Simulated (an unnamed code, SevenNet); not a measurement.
**How well does each level of theory give the bulk modulus of bcc Na?**

Reference value: 7.9 GPa (measured, 0 K value with the zero-point phonon effect removed, sources range from 7.6 to 7.9; as tabulated in Mejia-Rodriguez and Trickey (2018), arXiv:1807.09216).

```csv
level (code),value (GPa),cell (Å³/atom)
SevenNet-l3i5 (SevenNet),6.9,36.72
LDA (unnamed code),9.1,33.28
PBE (unnamed code),7.8,36.96
PBEsol (unnamed code),7.9,36.28
RPBE (unnamed code),7.0,39.45
r²SCAN (unnamed code),?,37.66
HSE06 (unnamed code),?,37.72
PBE0 (unnamed code),7.6,37.74
```

Problem. What belongs in the gaps?

Solution. 
- r²SCAN (unnamed code), value (GPa): 7.7
- HSE06 (unnamed code), value (GPa): 7.5

Errors against the reference: SevenNet-l3i5 -12.7 %, LDA +15.2 %, PBE -1.3 %, PBEsol 0.0 %, RPBE -11.4 %, r²SCAN -2.5 %, HSE06 -5.1 %, PBE0 -3.8 %.

Nearest, and too close to rank with a margin of 3.4 % (twice that across the reference) picked here for doubts on the reference and the settings: PBEsol (0.0 %), PBE (-1.3 %), r²SCAN (-2.5 %). LDA (+15.2 %) lies farthest from it. Within 10 %: PBE, PBEsol, r²SCAN, HSE06, PBE0. The least costly first-principles kind among them: DFT without exact exchange (PBE, PBEsol, r²SCAN).

Each level is taken at its own relaxed cell. Cutoffs and k meshes differ between the levels. The unnamed code's density-functional and Hartree–Fock values are scalar-relativistic unless marked +SOC, with PAW data made under PBE.

Machine-learned potentials (SevenNet-l3i5) are trained on DFT data, which may include these solids.

Differences are worked out from the printed values.
